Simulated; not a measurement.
In plane-wave PAW r²SCAN, CsBr in the CsCl type structure (Pm-3m) relaxes to a = 4.324 Å. Cs has 8 nearest neighbours from 3.74 Å (cubic); Br has 8 nearest neighbours from 3.74 Å (cubic). Its formation energy from the elements is -2.03 eV/atom, with no fitted shifts.

The Kohn–Sham gap is 5.19 eV (smallest direct gap 5.19 eV). The valence maximum lies at M and the conduction minimum at Γ. The screened hybrid HSE06 puts the gap at 5.60 eV. Gap from r²SCAN with spin–orbit coupling: 5.02 eV. The electron mass is 0.32 mₑ (isotropic). The hole mass is 0.57, 4.1, 4.1 mₑ (principal values).

An equation-of-state fit gives a bulk modulus of 15.4 GPa. Bader charges are Cs +0.84, Br -0.84 e.

Measured, for comparison: gap (eV) 7.30 [temperature not stated; as given in arXiv:cond-mat/9809176] against 5.19 (5.02 with spin–orbit coupling); HSE06 5.60; ΔH_f (eV/atom) -2.10 [room temperature; 298 K; as given in Amanda Wang, Ryan Kingsbury, Matthew McDermott et al., Scientific Reports (2021), doi:10.1038/s41598-021-94550-5] against -2.03. The calculation is for a static lattice.

The r²SCAN relaxation kept the symmetry of its start. The references are the lowest solids computed at this level, not always the standard phases. Scalar-relativistic: spin–orbit coupling is off unless named, which matters more the heavier the elements.

Potentials: the later of the program's two PAW sets.
